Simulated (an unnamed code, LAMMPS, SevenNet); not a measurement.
**Ladder of methods for the bulk modulus B0 of rock-salt KI**

Reference value: 12.7 GPa (measured, 4 K, no zero-point or thermal correction; as tabulated in Doll and Stoll (1998), arXiv:cond-mat/9801031).

```json
[
 {"level (code)": "ionic model catlow1977 (shell model, LAMMPS)", "value (GPa)": "14.7", "cell (Å³/atom)": "41.88"},
 {"level (code)": "ionic model joung2008 (rigid ions, set for SPC/E water, LAMMPS)", "value (GPa)": "19.7", "cell (Å³/atom)": "42.95"},
 {"level (code)": "SevenNet-0 (SevenNet)", "value (GPa)": "11.2", "cell (Å³/atom)": "46.64"},
 {"level (code)": "LDA (unnamed code)", "value (GPa)": "[?]", "cell (Å³/atom)": "39.61"},
 {"level (code)": "PBE (unnamed code)", "value (GPa)": "10.6", "cell (Å³/atom)": "46.31"},
 {"level (code)": "PBE+SOC (unnamed code)", "value (GPa)": "10.5", "cell (Å³/atom)": "46.37"},
 {"level (code)": "PBEsol (unnamed code)", "value (GPa)": "12.2", "cell (Å³/atom)": "43.00"},
 {"level (code)": "PBEsol+SOC (unnamed code)", "value (GPa)": "12.1", "cell (Å³/atom)": "43.05"},
 {"level (code)": "r²SCAN (unnamed code)", "value (GPa)": "12.4", "cell (Å³/atom)": "44.60"},
 {"level (code)": "r²SCAN+SOC (unnamed code)", "value (GPa)": "12.3", "cell (Å³/atom)": "44.63"},
 {"level (code)": "HSE06 (unnamed code)", "value (GPa)": "11.1", "cell (Å³/atom)": "45.57"},
 {"level (code)": "PBE0 (unnamed code)", "value (GPa)": "11.1", "cell (Å³/atom)": "45.50"}
]
```

Task: Fill in the missing entries.

Result: 
- LDA (unnamed code), value (GPa): 16.0

Differences against the reference: ionic model catlow1977 +15.7 %, ionic model joung2008 +55 %, SevenNet-0 -11.8 %, LDA +26 %, PBE -16.5 %, PBE+SOC -17.3 %, PBEsol -3.9 %, PBEsol+SOC -4.7 %, r²SCAN -2.4 %, r²SCAN+SOC -3.1 %, HSE06 -12.6 %, PBE0 -12.6 %.

Leaving aside ionic model catlow1977, ionic model joung2008, which can be fitted to such values or carry a doubt: Nearest, and too close to rank with a margin of 5.3 % (twice that across the reference) picked here for doubts on the reference and the settings, and for temperature and zero-point motion: r²SCAN (-2.4 %), r²SCAN+SOC (-3.1 %), PBEsol (-3.9 %), PBEsol+SOC (-4.7 %). LDA (+26 %) lies farthest from it. Within 10 %: PBEsol, PBEsol+SOC, r²SCAN, r²SCAN+SOC.

The measured value isn't corrected to a static lattice, so vibrations enter the comparison.  Each level is taken at its own relaxed cell. Cutoffs and k meshes differ between the levels. The unnamed code's density-functional and Hartree–Fock values are scalar-relativistic unless marked +SOC, with PAW data made under PBE.

Empirical potentials (ionic model catlow1977, ionic model joung2008) are fitted to chosen data, which need not cover the solid at hand: agreement can be built in, and what lay outside the fit can be far off. Machine-learned potentials (SevenNet-0) are trained on DFT data, which may include these solids.

Differences are worked out from the printed values.
